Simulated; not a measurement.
# C4H8O2: relaxing the structure

What shape does C4H8O2 take? The plan is to relax it.

Method: RKS PBE0-D4/def2-TZVP; program: unnamed code, Gaussian basis.

Levels to be run: relaxation at PBE0-D4/def2-TZVP.

1 further run of the same task is left out (set aside as unsound or not needed).

**1. The starting structure**

14 atoms, charge 0, spin multiplicity 1.

Atoms are counted from 1 here; the program's logs count them from 0.

Bond lengths: C1–C2 1.530 Å, C1–C6 1.530 Å, C1–H7 1.089 Å, C1–H8 1.091 Å, C2–O3 1.415 Å, C2–H9 1.102 Å, C2–H10 1.091 Å, O3–C4 1.395 Å, C4–O5 1.395 Å, C4–H11 1.092 Å, C4–H12 1.112 Å, O5–C6 1.416 Å, C6–H13 1.102 Å, C6–H14 1.091 Å. Angles: C2–C1–C6 107.6°, C2–C1–H7 110.7°, C2–C1–H8 109.1°, C6–C1–H7 110.8°, C6–C1–H8 109.0°, H7–C1–H8 109.5°, C1–C2–O3 110.4°, C1–C2–H9 109.8°, C1–C2–H10 111.8°, O3–C2–H9 109.5°, O3–C2–H10 106.0°, H9–C2–H10 109.2°, C2–O3–C4 111.2°, O3–C4–O5 113.5°, O3–C4–H11 107.0°, O3–C4–H12 109.6°, O5–C4–H11 107.0°, O5–C4–H12 109.6° and more.

The start is a GFN2-xTB geometry.

**2. Geometry optimisation, PBE0-D4/def2-TZVP**

in.yaml reads:

```yaml
crystal:
  periodic: [false, false, false]
  atoms:
    - {symbol: C, position_ang: [0.286510, 1.062290, -0.541710]}
    - {symbol: C, position_ang: [0.137940, 0.850600, 0.966120]}
    - {symbol: O, position_ang: [-0.945720, -0.018640, 1.237640]}
    - {symbol: C, position_ang: [-0.789440, -1.239370, 0.581720]}
    - {symbol: O, position_ang: [-0.721200, -1.121150, -0.806110]}
    - {symbol: C, position_ang: [0.376140, -0.316980, -1.197040]}
    - {symbol: H, position_ang: [1.174700, 1.653200, -0.762450]}
    - {symbol: H, position_ang: [-0.597200, 1.578890, -0.919240]}
    - {symbol: H, position_ang: [1.066520, 0.419880, 1.375540]}
    - {symbol: H, position_ang: [-0.086190, 1.782660, 1.486780]}
    - {symbol: H, position_ang: [-1.673960, -1.837860, 0.807740]}
    - {symbol: H, position_ang: [0.124100, -1.750330, 0.957560]}
    - {symbol: H, position_ang: [1.316830, -0.809690, -0.901100]}
    - {symbol: H, position_ang: [0.330980, -0.253500, -2.285450]}
basis:
  gaussian: {orbitals: def2-TZVP}
hamiltonian: {xc: pbe0, dispersion: d4}
relax: {f_tol: 0.005, max_steps: 150}
```

On the command line:

```sh
$ dft run in.yaml --threads 2 --pin off --events-out ev --progress --plain --max-ram 20480MiB --backend cuda --devices 0, --max-vram 18GiB
```

Before running them: what should the planned runs give, taken together? Wanted: point group; shift from the start; total energy; dispersion term; dipole moment.

As calculated:

```
                  quantity          value
               point group             Cs
                     steps              5
shift from the start (rms)        0.020 Å
              total energy  -8366.1000 eV
           dispersion term       -237 meV
             dipole moment         1.99 D
```

The atoms moved 0.020 Å (rms) from the start; the bond that changed most is C1–C2, from 1.530 to 1.518 Å. No vibrations were run, so it is not proven to be a minimum. The largest Mulliken charge, -0.27 e, sits on O3.

**Sources of the measured values.**

NIST CCCBDB Release 22 (SRD 101), experimental dipoles reports, for the gas of C4H8O2: dipole moment 2.06 D.

Wall-clock times with 14 atoms in the input: PBE0-D4/def2-TZVPP single point, 1.4 s; PBE0-D4/def2-TZVP relaxation, 8.5 s. They ran on one NVIDIA H100 GPU, with 2 threads of AMD EPYC 7R13. The times give a sense of scale, and aren't a controlled comparison. The hosts and some GPUs were shared, so the times are rough. The program was a development build.
